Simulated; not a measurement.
How well does each level of theory give the band gap of rutile MnF₂?

Reference value: 9.9 eV (measured, temperature not stated, not corrected to a static lattice, the source doubts the polymorph; as tabulated in Das and Bazhirov (2019), arXiv:1808.05325).

```tsv
level (code)	value (eV)
LDA	1.81 (indirect)
BLYP	?
PBE	2.21 (indirect)
PBEsol	2.05 (indirect)
RPBE	?
r²SCAN	3.00 (indirect)
B3LYP (VWN-RPA form)	?
HSE06	4.84 (indirect)
PBE0	5.59 (indirect)
r²SCAN0	6.11 (indirect)
Hartree–Fock	15.79 (indirect)
```

**Question.** Complete the blanks.

**Answer.** 
- BLYP, value (eV): 2.14 (indirect)
- RPBE, value (eV): 2.51 (indirect)
- B3LYP (VWN-RPA form), value (eV): 4.90 (indirect)

Differences against the reference: LDA -8.09 eV, BLYP -7.76 eV, PBE -7.69 eV, PBEsol -7.85 eV, RPBE -7.39 eV, r²SCAN -6.90 eV, B3LYP (VWN-RPA form) -5.00 eV, HSE06 -5.06 eV, PBE0 -4.31 eV, r²SCAN0 -3.79 eV, Hartree–Fock +5.89 eV.

All these levels miss by at least 3.79 eV, so none is called best.

Density-functional values are differences of (generalised) Kohn–Sham levels of a static lattice; semilocal ones lie below quasiparticle gaps as a rule. Measured values hold zero-point and thermal shifts unless a correction is named. Spin-polarised runs: LDA (opposed moments), BLYP (opposed moments), PBE (opposed moments), PBEsol (opposed moments), RPBE (opposed moments), r²SCAN (opposed moments), B3LYP (VWN-RPA form) (opposed moments), HSE06 (opposed moments), PBE0 (opposed moments), r²SCAN0 (opposed moments), Hartree–Fock (opposed moments). Values are at the measured cell (atoms relaxed with PBEsol). Cutoffs and k meshes differ between the levels. The program's density-functional and Hartree–Fock values are scalar-relativistic unless marked +SOC, with PAW data made under PBE.

Differences are worked out from the printed values.
